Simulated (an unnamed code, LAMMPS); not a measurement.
## High-frequency dielectric constant of rock-salt MgO: levels of theory against measurement

Reference value: 2.96 (measured, 296 K, copied from a table, unchecked, long-wavelength limit of the electronic terms of a dispersion formula fitted to measured refractive indices over 0.36-5.4 um; lattice terms left out; as tabulated in doi:10.6028/jres.049.025 ).

```tsv
level (code)	value	cell (Å³/atom)
ionic model bush1994 (shell model, LAMMPS)	4.62	9.30
ionic model catlow1992 (shell model, LAMMPS)	2.19	9.54
ionic model lewis1985b (shell model, LAMMPS)	3.00	9.33
LDA (unnamed code)	3.18	9.00
BLYP (unnamed code)	___	9.76
PBE (unnamed code)	3.24	9.62
PBEsol (unnamed code)	3.25	9.36
revPBE (unnamed code)	3.25	9.86
RPBE (unnamed code)	3.26	9.93
PBE-D3(BJ) (unnamed code)	3.20	9.31
r²SCAN (unnamed code)	3.00	9.29
```

Problem. What belongs in the gaps?

Solution. 
- BLYP (unnamed code), value: 3.14

Differences against the reference: ionic model bush1994 +56 %, ionic model catlow1992 -26 %, ionic model lewis1985b +1.4 %, LDA +7.4 %, BLYP +6.1 %, PBE +9.5 %, PBEsol +9.8 %, revPBE +9.8 %, RPBE +10.1 %, PBE-D3(BJ) +8.1 %, r²SCAN +1.4 %.

Once the reference is moved by up to 10.0 % (a margin picked here for doubts on the reference and the settings, and for temperature and zero-point motion) and values within 1.7 % count as equal, the nearest can be ionic model lewis1985b (+1.4 %), r²SCAN (+1.4 %), BLYP (+6.1 %), LDA (+7.4 %), PBE-D3(BJ) (+8.1 %), PBE (+9.5 %), PBEsol (+9.8 %), revPBE (+9.8 %) or RPBE (+10.1 %). Farthest off among them: ionic model bush1994 (+56 %).

The reference isn't brought to a static lattice, while the calculations are for one, so the differences are not the levels' errors alone.  Each level is taken at its own relaxed cell. Cutoffs and k meshes differ between the levels. The unnamed code's density-functional and Hartree–Fock values are scalar-relativistic unless marked +SOC, with PAW data made under PBE.

Empirical potentials (ionic model bush1994, ionic model catlow1992, ionic model lewis1985b) are fitted to chosen data: where that held the value shown, agreement is built in, and what lay outside the fit can be far off.

Differences are worked out from the printed values.
